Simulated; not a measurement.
**CHP (singlet): HSE06, B2PLYP, RKS PBE0 over a scan of the scale of all distances, 6-31G**

How well do these functionals follow the top wave-function level for CHP (singlet) over a scan of the scale of all distances?

The runs use an electronic-structure code, Gaussian basis; 6-31G, all electrons in the functionals, frozen cores in the correlation of double hybrids and RPA.

To be run: HSE06, B2PLYP, RKS PBE0, at 0.893; 1.000; 1.116; 1.319; 1.526; 1.715; 2.012; 2.389 (not every functional at every point).

24 further runs of the same task are left out: 7 for a known fault of the program, 13 that didn't finish, 4 set aside as unsound or not needed.

### Step 1. The system

The geometry derives from a PBE0/def2-TZVP stationary point (not a proven minimum). All distances are scaled together.

3 atoms, charge 0, spin multiplicity 1.

Atoms are counted from 1 here; the program's logs count them from 0.

Bond lengths: C1–P2 1.596 Å, P2–H3 1.420 Å. Angles: C1–P2–H3 180.0°.

No dispersion term is added. HSE06 is the plane-wave form.

The geometry shown and the zero of energy belong to the point 1.000. The yardstick, FCI, and other wave-function levels (R restricted, U unrestricted, valence and pair active spaces) come from earlier runs.

### Step 2. HSE06, 0.893

Contents of in.yaml:

```yaml
crystal:
  periodic: [false, false, false]
  atoms:
    - {symbol: C, position_ang: [0.000000, 0.000000, 1.372720]}
    - {symbol: P, position_ang: [0.000000, 0.000000, -0.052240]}
    - {symbol: H, position_ang: [0.000000, 0.000000, -1.320479]}
basis:
  gaussian: {orbitals: 6-31G}
hamiltonian: {xc: {name: HSE06}}
```

On the command line:

```
$ dft run in.yaml --threads 1 --pin off --events-out ev --progress --plain --max-ram 2393MiB
```

What it wrote:

```text
Functional definition: HSE06
  name "HSE06"
  cite "Heyd, Scuseria & Ernzerhof, J. Chem. Phys. 118, 8207 (2003) doi:10.1063/1.1564060"
  cite "Krukau, Vydrov, Izmaylov & Scuseria, J. Chem. Phys. 125, 224106 (2006) doi:10.1063/1.2404663"
  cite "Heyd & Scuseria, J. Chem. Phys. 120, 7274 (2004) doi:10.1063/1.1668634"
  cite "Ernzerhof & Perdew, J. Chem. Phys. 109, 3313 (1998) doi:10.1063/1.476928"
  cite "Perdew, Burke & Ernzerhof, Phys. Rev. Lett. 77, 3865 (1996) doi:10.1103/PhysRevLett.77.3865"
  parent pbe
  parameter a = 0.25
  parameter omega = 0.11/bohr
  # The whole range is PBE's own exchange, as in plane waves. The composition of these papers is wPBEh.
  exchange = pbe_x - a*pbe_x_sr(omega) + a*exact_x_sr(omega)
  correlation = pbe_c
299 factors; integrals over basis functions are off by at most 1.2e-4 eV
38 factors; integrals over basis functions are off by at most 2.8e-7 eV
mean field evaluation 1: about -10321.4500 eV, gradient 5.1e1 eV
mean field evaluation 2: about -10274.9504 eV, gradient 1.0e2 eV
mean field evaluation 4: about -10328.2250 eV, gradient 3.4e0 eV
mean field evaluation 8: about -10328.2607 eV, gradient 1.8e-2 eV
mean field -10328.26069816 eV, -379.5565799108 hartree, gradient 5.8e-5 eV, S^2 0.000000; 0 other end points of the search recorded, 0 dependent functions left out
reference -10328.26071999 eV, -379.5565807130 hartree; 11, 11 occupied and 13, 13 virtual orbitals, 299 factors
Total energy: -10328.26071999 eV, -379.5565807130 hartree
```

It took 0.39 s on 1 thread of Arm Neoverse V2, shared host.

### Step 3. HSE06, 1.000

Contents of in.yaml:

```yaml
crystal:
  periodic: [false, false, false]
  atoms:
    - {symbol: C, position_ang: [0.000000, 0.000000, 1.537200]}
    - {symbol: P, position_ang: [0.000000, 0.000000, -0.058500]}
    - {symbol: H, position_ang: [0.000000, 0.000000, -1.478700]}
basis:
  gaussian: {orbitals: 6-31G}
magnetization: {spin_polarized: true, initial_magnetization: 0}
hamiltonian: {xc: {name: HSE06}}
```

Same command.

What it wrote, shortened:

```text
Functional definition: HSE06
  name "HSE06"
  cite "Heyd, Scuseria & Ernzerhof, J. Chem. Phys. 118, 8207 (2003) doi:10.1063/1.1564060"
  cite "Krukau, Vydrov, Izmaylov & Scuseria, J. Chem. Phys. 125, 224106 (2006) doi:10.1063/1.2404663"
  cite "Heyd & Scuseria, J. Chem. Phys. 120, 7274 (2004) doi:10.1063/1.1668634"
  cite "Ernzerhof & Perdew, J. Chem. Phys. 109, 3313 (1998) doi:10.1063/1.476928"
  cite "Perdew, Burke & Ernzerhof, Phys. Rev. Lett. 77, 3865 (1996) doi:10.1103/PhysRevLett.77.3865"
  parent pbe
[...]
  # The whole range is PBE's own exchange, as in plane waves. The composition of these papers is wPBEh.
[...]
299 factors; integrals over basis functions are off by at most 1.9e-4 eV
39 factors; integrals over basis functions are off by at most 2.7e-7 eV
[...]
mean field -10329.98145500 eV, -379.6198165582 hartree, gradient 5.3e-5 eV, S^2 0.000000; 1 other end points of the search recorded, 0 dependent functions left out
reference -10329.98147678 eV, -379.6198173589 hartree; 11, 11 occupied and 13, 13 virtual orbitals, 299 factors
Total energy: -10329.98147678 eV, -379.6198173589 hartree
```

It took 0.75 s on 1 thread of Arm Neoverse V2, shared host.

From the report: ⟨S²⟩ of the determinant 0.000 (pure singlet: 0.00).

### Step 4. HSE06, 1.116

Contents of in.yaml:

```yaml
crystal:
  periodic: [false, false, false]
  atoms:
    - {symbol: C, position_ang: [0.000000, 0.000000, 1.715515]}
    - {symbol: P, position_ang: [0.000000, 0.000000, -0.065286]}
    - {symbol: H, position_ang: [0.000000, 0.000000, -1.650229]}
basis:
  gaussian: {orbitals: 6-31G}
magnetization: {spin_polarized: true, initial_magnetization: 0}
hamiltonian: {xc: {name: HSE06}}
```

The command is unchanged.

What it wrote, shortened:

```text
Functional definition: HSE06
  name "HSE06"
  cite "Heyd, Scuseria & Ernzerhof, J. Chem. Phys. 118, 8207 (2003) doi:10.1063/1.1564060"
  cite "Krukau, Vydrov, Izmaylov & Scuseria, J. Chem. Phys. 125, 224106 (2006) doi:10.1063/1.2404663"
  cite "Heyd & Scuseria, J. Chem. Phys. 120, 7274 (2004) doi:10.1063/1.1668634"
  cite "Ernzerhof & Perdew, J. Chem. Phys. 109, 3313 (1998) doi:10.1063/1.476928"
  cite "Perdew, Burke & Ernzerhof, Phys. Rev. Lett. 77, 3865 (1996) doi:10.1103/PhysRevLett.77.3865"
  parent pbe
[...]
  # The whole range is PBE's own exchange, as in plane waves. The composition of these papers is wPBEh.
[...]
299 factors; integrals over basis functions are off by at most 2.3e-4 eV
40 factors; integrals over basis functions are off by at most 3.4e-7 eV
[...]
mean field -10329.54051891 eV, -379.6036124560 hartree, gradient 4.2e-6 eV, S^2 0.000000; 2 other end points of the search recorded, 0 dependent functions left out
reference -10329.54054135 eV, -379.6036132806 hartree; 11, 11 occupied and 13, 13 virtual orbitals, 299 factors
Total energy: -10329.54054135 eV, -379.6036132806 hartree
```

It took 1.1 s on 1 thread of Arm Neoverse V2, shared host.

From the report: ⟨S²⟩ of the determinant 0.000 (pure singlet: 0.00).

From 1.000: +10.2 kcal/mol.

### Step 5. HSE06, 1.319

Contents of in.yaml:

```yaml
crystal:
  periodic: [false, false, false]
  atoms:
    - {symbol: C, position_ang: [0.000000, 0.000000, 2.027567]}
    - {symbol: P, position_ang: [0.000000, 0.000000, -0.077161]}
    - {symbol: H, position_ang: [0.000000, 0.000000, -1.950405]}
basis:
  gaussian: {orbitals: 6-31G}
magnetization: {spin_polarized: true, initial_magnetization: 0}
hamiltonian: {xc: {name: HSE06}}
```

Same command.

What it wrote, shortened:

```text
Functional definition: HSE06
  name "HSE06"
  cite "Heyd, Scuseria & Ernzerhof, J. Chem. Phys. 118, 8207 (2003) doi:10.1063/1.1564060"
  cite "Krukau, Vydrov, Izmaylov & Scuseria, J. Chem. Phys. 125, 224106 (2006) doi:10.1063/1.2404663"
  cite "Heyd & Scuseria, J. Chem. Phys. 120, 7274 (2004) doi:10.1063/1.1668634"
  cite "Ernzerhof & Perdew, J. Chem. Phys. 109, 3313 (1998) doi:10.1063/1.476928"
  cite "Perdew, Burke & Ernzerhof, Phys. Rev. Lett. 77, 3865 (1996) doi:10.1103/PhysRevLett.77.3865"
  parent pbe
[...]
  # The whole range is PBE's own exchange, as in plane waves. The composition of these papers is wPBEh.
[...]
299 factors; integrals over basis functions are off by at most 2.7e-4 eV
40 factors; integrals over basis functions are off by at most 3.8e-7 eV
[...]
mean field -10327.36320424 eV, -379.5235976177 hartree, gradient 2.5e-5 eV, S^2 1.141298; 9 other end points of the search recorded, 0 dependent functions left out
reference -10327.36323012 eV, -379.5235985688 hartree; 11, 11 occupied and 13, 13 virtual orbitals, 299 factors
Total energy: -10327.36323012 eV, -379.5235985688 hartree
```

Run time: 3 s. Hardware: 1 thread of Arm Neoverse V2, shared host.

From the report: ⟨S²⟩ of the determinant 1.141 (pure singlet: 0.00). The determinant is far from a pure spin state, so its energy mixes those of several spin states (harmless only where they are near-degenerate, as at dissociation).

From 1.000: +60.4 kcal/mol.

### Step 6. HSE06, 1.526

Contents of in.yaml:

```yaml
crystal:
  periodic: [false, false, false]
  atoms:
    - {symbol: C, position_ang: [0.000000, 0.000000, -2.345767]}
    - {symbol: P, position_ang: [0.000000, 0.000000, 0.089271]}
    - {symbol: H, position_ang: [0.000000, 0.000000, 2.256496]}
basis:
  gaussian: {orbitals: 6-31G}
magnetization: {spin_polarized: true, initial_magnetization: 0}
hamiltonian: {xc: {name: HSE06}}
```

Launched as before.

What it wrote, shortened:

```text
Functional definition: HSE06
  name "HSE06"
  cite "Heyd, Scuseria & Ernzerhof, J. Chem. Phys. 118, 8207 (2003) doi:10.1063/1.1564060"
  cite "Krukau, Vydrov, Izmaylov & Scuseria, J. Chem. Phys. 125, 224106 (2006) doi:10.1063/1.2404663"
  cite "Heyd & Scuseria, J. Chem. Phys. 120, 7274 (2004) doi:10.1063/1.1668634"
  cite "Ernzerhof & Perdew, J. Chem. Phys. 109, 3313 (1998) doi:10.1063/1.476928"
  cite "Perdew, Burke & Ernzerhof, Phys. Rev. Lett. 77, 3865 (1996) doi:10.1103/PhysRevLett.77.3865"
  parent pbe
[...]
  # The whole range is PBE's own exchange, as in plane waves. The composition of these papers is wPBEh.
[...]
299 factors; integrals over basis functions are off by at most 1.9e-4 eV
40 factors; integrals over basis functions are off by at most 4.2e-7 eV
[...]
mean field -10325.58650310 eV, -379.4583050551 hartree, gradient 1.6e-5 eV, S^2 1.760646; 10 other end points of the search recorded, 0 dependent functions left out
reference -10325.58652897 eV, -379.4583060058 hartree; 11, 11 occupied and 13, 13 virtual orbitals, 299 factors
Total energy: -10325.58652897 eV, -379.4583060058 hartree
```

Run time: 5.5 s. Hardware: 1 thread of Arm Neoverse V2, shared host.

From the report: ⟨S²⟩ of the determinant 1.761 (pure singlet: 0.00). The determinant is far from a pure spin state, so its energy mixes those of several spin states (harmless only where they are near-degenerate, as at dissociation).

From 1.000: +101.3 kcal/mol.

### Step 7. HSE06, 1.715

Contents of in.yaml:

```yaml
crystal:
  periodic: [false, false, false]
  atoms:
    - {symbol: C, position_ang: [0.000000, 0.000000, 2.636298]}
    - {symbol: P, position_ang: [0.000000, 0.000000, -0.100328]}
    - {symbol: H, position_ang: [0.000000, 0.000000, -2.535970]}
basis:
  gaussian: {orbitals: 6-31G}
magnetization: {spin_polarized: true, initial_magnetization: 0}
hamiltonian: {xc: {name: HSE06}}
```

The command is unchanged.

What it wrote, shortened:

```text
Functional definition: HSE06
  name "HSE06"
  cite "Heyd, Scuseria & Ernzerhof, J. Chem. Phys. 118, 8207 (2003) doi:10.1063/1.1564060"
  cite "Krukau, Vydrov, Izmaylov & Scuseria, J. Chem. Phys. 125, 224106 (2006) doi:10.1063/1.2404663"
  cite "Heyd & Scuseria, J. Chem. Phys. 120, 7274 (2004) doi:10.1063/1.1668634"
  cite "Ernzerhof & Perdew, J. Chem. Phys. 109, 3313 (1998) doi:10.1063/1.476928"
  cite "Perdew, Burke & Ernzerhof, Phys. Rev. Lett. 77, 3865 (1996) doi:10.1103/PhysRevLett.77.3865"
  parent pbe
[...]
  # The whole range is PBE's own exchange, as in plane waves. The composition of these papers is wPBEh.
[...]
299 factors; integrals over basis functions are off by at most 1.5e-4 eV
40 factors; integrals over basis functions are off by at most 4.6e-7 eV
[...]
mean field -10324.77886167 eV, -379.4286247799 hartree, gradient 1.8e-6 eV, S^2 2.294316; 20 other end points of the search recorded, 0 dependent functions left out
reference -10324.77889108 eV, -379.4286258608 hartree; 11, 11 occupied and 13, 13 virtual orbitals, 299 factors
Total energy: -10324.77889108 eV, -379.4286258608 hartree
```

Wall time 10 s (1 thread of Arm Neoverse V2, shared host).

From the report: ⟨S²⟩ of the determinant 2.294 (pure singlet: 0.00). The determinant is far from a pure spin state, so its energy mixes those of several spin states (harmless only where they are near-degenerate, as at dissociation).

From 1.000: +120.0 kcal/mol.

### Step 8. HSE06, 2.012

Contents of in.yaml:

```yaml
crystal:
  periodic: [false, false, false]
  atoms:
    - {symbol: C, position_ang: [0.000000, 0.000000, 3.092846]}
    - {symbol: P, position_ang: [0.000000, 0.000000, -0.117702]}
    - {symbol: H, position_ang: [0.000000, 0.000000, -2.975144]}
basis:
  gaussian: {orbitals: 6-31G}
magnetization: {spin_polarized: true, initial_magnetization: 0}
hamiltonian: {xc: {name: HSE06}}
```

Launched as before.

What it wrote, shortened:

```text
Functional definition: HSE06
  name "HSE06"
  cite "Heyd, Scuseria & Ernzerhof, J. Chem. Phys. 118, 8207 (2003) doi:10.1063/1.1564060"
  cite "Krukau, Vydrov, Izmaylov & Scuseria, J. Chem. Phys. 125, 224106 (2006) doi:10.1063/1.2404663"
  cite "Heyd & Scuseria, J. Chem. Phys. 120, 7274 (2004) doi:10.1063/1.1668634"
  cite "Ernzerhof & Perdew, J. Chem. Phys. 109, 3313 (1998) doi:10.1063/1.476928"
  cite "Perdew, Burke & Ernzerhof, Phys. Rev. Lett. 77, 3865 (1996) doi:10.1103/PhysRevLett.77.3865"
  parent pbe
[...]
  # The whole range is PBE's own exchange, as in plane waves. The composition of these papers is wPBEh.
[...]
299 factors; integrals over basis functions are off by at most 2.0e-4 eV
40 factors; integrals over basis functions are off by at most 5.9e-7 eV
[...]
mean field -10324.17506200 eV, -379.4064355514 hartree, gradient 6.2e-6 eV, S^2 2.703299; 14 other end points of the search recorded, 0 dependent functions left out
reference -10324.17509359 eV, -379.4064367124 hartree; 11, 11 occupied and 13, 13 virtual orbitals, 299 factors
Total energy: -10324.17509359 eV, -379.4064367124 hartree
```

It took 6.5 s on 1 thread of Arm Neoverse V2, shared host.

From the report: ⟨S²⟩ of the determinant 2.703 (pure singlet: 0.00). The determinant is far from a pure spin state, so its energy mixes those of several spin states (harmless only where they are near-degenerate, as at dissociation).

From 1.000: +133.9 kcal/mol.

### Step 9. HSE06, 2.389

Contents of in.yaml:

```yaml
crystal:
  periodic: [false, false, false]
  atoms:
    - {symbol: C, position_ang: [0.000000, 0.000000, 3.672371]}
    - {symbol: P, position_ang: [0.000000, 0.000000, -0.139756]}
    - {symbol: H, position_ang: [0.000000, 0.000000, -3.532614]}
basis:
  gaussian: {orbitals: 6-31G}
magnetization: {spin_polarized: true, initial_magnetization: 0}
hamiltonian: {xc: {name: HSE06}}
```

The command is unchanged.

What it wrote, shortened:

```text
Functional definition: HSE06
  name "HSE06"
  cite "Heyd, Scuseria & Ernzerhof, J. Chem. Phys. 118, 8207 (2003) doi:10.1063/1.1564060"
  cite "Krukau, Vydrov, Izmaylov & Scuseria, J. Chem. Phys. 125, 224106 (2006) doi:10.1063/1.2404663"
  cite "Heyd & Scuseria, J. Chem. Phys. 120, 7274 (2004) doi:10.1063/1.1668634"
  cite "Ernzerhof & Perdew, J. Chem. Phys. 109, 3313 (1998) doi:10.1063/1.476928"
  cite "Perdew, Burke & Ernzerhof, Phys. Rev. Lett. 77, 3865 (1996) doi:10.1103/PhysRevLett.77.3865"
  parent pbe
[...]
  # The whole range is PBE's own exchange, as in plane waves. The composition of these papers is wPBEh.
[...]
300 factors; integrals over basis functions are off by at most 2.0e-4 eV
40 factors; integrals over basis functions are off by at most 8.9e-7 eV
[...]
mean field -10323.90095230 eV, -379.3963622055 hartree, gradient 9.0e-6 eV, S^2 2.930932; 8 other end points of the search recorded, 0 dependent functions left out
reference -10323.90098955 eV, -379.3963635746 hartree; 11, 11 occupied and 13, 13 virtual orbitals, 300 factors
Total energy: -10323.90098955 eV, -379.3963635746 hartree
```

Wall time 7 s (1 thread of Arm Neoverse V2, shared host).

From the report: ⟨S²⟩ of the determinant 2.931 (pure singlet: 0.00). The determinant is far from a pure spin state, so its energy mixes those of several spin states (harmless only where they are near-degenerate, as at dissociation).

From 1.000: +140.2 kcal/mol.

### Step 10. B2PLYP, 0.893

Contents of in.yaml:

```yaml
crystal:
  periodic: [false, false, false]
  atoms:
    - {symbol: C, position_ang: [0.000000, 0.000000, 1.372720]}
    - {symbol: P, position_ang: [0.000000, 0.000000, -0.052240]}
    - {symbol: H, position_ang: [0.000000, 0.000000, -1.320479]}
basis:
  gaussian: {orbitals: 6-31G}
hamiltonian: {xc: {name: B2PLYP}}
correlation: {electrons: outside_noble_gas}
```

Same command.

What it wrote, shortened:

```text
Functional definition: B2PLYP
  name "B2PLYP"
  cite "Grimme, J. Chem. Phys. 124, 034108 (2006) doi:10.1063/1.2148954"
  cite "Becke, Phys. Rev. A 38, 3098 (1988) doi:10.1103/PhysRevA.38.3098"
  cite "Lee, Yang & Parr, Phys. Rev. B 37, 785 (1988) doi:10.1103/PhysRevB.37.785"
[...]
299 factors; integrals over basis functions are off by at most 1.2e-4 eV
[...]
mean field -10326.29655591 eV, -379.4843990145 hartree, gradient 8.2e-6 eV, S^2 0.000000; 0 other end points of the search recorded, 0 dependent functions left out
6 core orbitals not correlated: weight in the atoms' cores, before any rotation towards them, 1.000 or more for the frozen orbitals, at most 0.000 for the correlated occupied ones
reference -10326.29666167 eV, -379.4844029011 hartree; 5, 5 occupied and 13, 13 virtual orbitals, 299 factors
second order -5.77097870 eV of doubles, -0.00000000 eV of singles
Total energy: -10327.85482592 eV, -379.5416643811 hartree
```

It took 0.42 s on 1 thread of Arm Neoverse V2, shared host.

### Step 11. B2PLYP, 1.000

Contents of in.yaml:

```yaml
crystal:
  periodic: [false, false, false]
  atoms:
    - {symbol: C, position_ang: [0.000000, 0.000000, 1.537200]}
    - {symbol: P, position_ang: [0.000000, 0.000000, -0.058500]}
    - {symbol: H, position_ang: [0.000000, 0.000000, -1.478700]}
basis:
  gaussian: {orbitals: 6-31G}
magnetization: {spin_polarized: true, initial_magnetization: 0}
hamiltonian: {xc: {name: B2PLYP}}
correlation: {electrons: outside_noble_gas}
```

Same command.

What it wrote, shortened:

```text
Functional definition: B2PLYP
  name "B2PLYP"
  cite "Grimme, J. Chem. Phys. 124, 034108 (2006) doi:10.1063/1.2148954"
  cite "Becke, Phys. Rev. A 38, 3098 (1988) doi:10.1103/PhysRevA.38.3098"
  cite "Lee, Yang & Parr, Phys. Rev. B 37, 785 (1988) doi:10.1103/PhysRevB.37.785"
[...]
299 factors; integrals over basis functions are off by at most 1.9e-4 eV
[...]
mean field -10327.86518175 eV, -379.5420449509 hartree, gradient 6.9e-7 eV, S^2 0.000000; 2 other end points of the search recorded, 0 dependent functions left out
6 core orbitals not correlated: weight in the atoms' cores, before any rotation towards them, 1.000 or more for the frozen orbitals, at most 0.000 for the correlated occupied ones
reference -10327.86529134 eV, -379.5420489783 hartree; 5, 5 occupied and 13, 13 virtual orbitals, 299 factors
second order -6.86050791 eV of doubles, -0.00000000 eV of singles
Total energy: -10329.71762848 eV, -379.6101211125 hartree
```

It took 0.66 s on 1 thread of Arm Neoverse V2, shared host.

From the report: ⟨S²⟩ of the determinant 0.000 (pure singlet: 0.00).

### Step 12. B2PLYP, 1.116

Contents of in.yaml:

```yaml
crystal:
  periodic: [false, false, false]
  atoms:
    - {symbol: C, position_ang: [0.000000, 0.000000, 1.715515]}
    - {symbol: P, position_ang: [0.000000, 0.000000, -0.065286]}
    - {symbol: H, position_ang: [0.000000, 0.000000, -1.650229]}
basis:
  gaussian: {orbitals: 6-31G}
magnetization: {spin_polarized: true, initial_magnetization: 0}
hamiltonian: {xc: {name: B2PLYP}}
correlation: {electrons: outside_noble_gas}
```

Launched as before.

What it wrote, shortened:

```text
Functional definition: B2PLYP
  name "B2PLYP"
  cite "Grimme, J. Chem. Phys. 124, 034108 (2006) doi:10.1063/1.2148954"
  cite "Becke, Phys. Rev. A 38, 3098 (1988) doi:10.1103/PhysRevA.38.3098"
  cite "Lee, Yang & Parr, Phys. Rev. B 37, 785 (1988) doi:10.1103/PhysRevB.37.785"
[...]
299 factors; integrals over basis functions are off by at most 2.3e-4 eV
[...]
mean field -10327.36876841 eV, -379.5238020970 hartree, gradient 1.7e-6 eV, S^2 0.509259; 6 other end points of the search recorded, 0 dependent functions left out
6 core orbitals not correlated: weight in the atoms' cores, before any rotation towards them, 1.000 or more for the frozen orbitals, at most 0.000 for the correlated occupied ones
reference -10327.36888176 eV, -379.5238062627 hartree; 5, 5 occupied and 13, 13 virtual orbitals, 299 factors
second order -6.43339111 eV of doubles, -0.00000000 eV of singles
Total energy: -10329.10589736 eV, -379.5876404086 hartree
```

Wall time 1.5 s (1 thread of Arm Neoverse V2, shared host).

From the report: ⟨S²⟩ of the determinant 0.509 (pure singlet: 0.00). The determinant is far from a pure spin state, so its energy mixes those of several spin states (harmless only where they are near-degenerate, as at dissociation).

From 1.000: +14.1 kcal/mol.

### Step 13. B2PLYP, 1.319

Contents of in.yaml:

```yaml
crystal:
  periodic: [false, false, false]
  atoms:
    - {symbol: C, position_ang: [0.000000, 0.000000, 2.027567]}
    - {symbol: P, position_ang: [0.000000, 0.000000, -0.077161]}
    - {symbol: H, position_ang: [0.000000, 0.000000, -1.950405]}
basis:
  gaussian: {orbitals: 6-31G}
magnetization: {spin_polarized: true, initial_magnetization: 0}
hamiltonian: {xc: {name: B2PLYP}}
correlation: {electrons: outside_noble_gas}
```

Launched as before.

What it wrote, shortened:

```text
Functional definition: B2PLYP
  name "B2PLYP"
  cite "Grimme, J. Chem. Phys. 124, 034108 (2006) doi:10.1063/1.2148954"
  cite "Becke, Phys. Rev. A 38, 3098 (1988) doi:10.1103/PhysRevA.38.3098"
  cite "Lee, Yang & Parr, Phys. Rev. B 37, 785 (1988) doi:10.1103/PhysRevB.37.785"
[...]
299 factors; integrals over basis functions are off by at most 2.7e-4 eV
[...]
mean field -10325.79465917 eV, -379.4659546494 hartree, gradient 1.1e-6 eV, S^2 1.675197; 7 other end points of the search recorded, 0 dependent functions left out
6 core orbitals not correlated: weight in the atoms' cores, before any rotation towards them, 1.000 or more for the frozen orbitals, at most 0.000 for the correlated occupied ones
reference -10325.79478166 eV, -379.4659591511 hartree; 5, 5 occupied and 13, 13 virtual orbitals, 299 factors
second order -3.77492917 eV of doubles, -0.00000000 eV of singles
Total energy: -10326.81401254 eV, -379.5034151949 hartree
```

Wall time 2.6 s (1 thread of Arm Neoverse V2, shared host).

From the report: ⟨S²⟩ of the determinant 1.675 (pure singlet: 0.00). The determinant is far from a pure spin state, so its energy mixes those of several spin states (harmless only where they are near-degenerate, as at dissociation).

From 1.000: +67.0 kcal/mol.

(Part 1 of 2 ends here.)
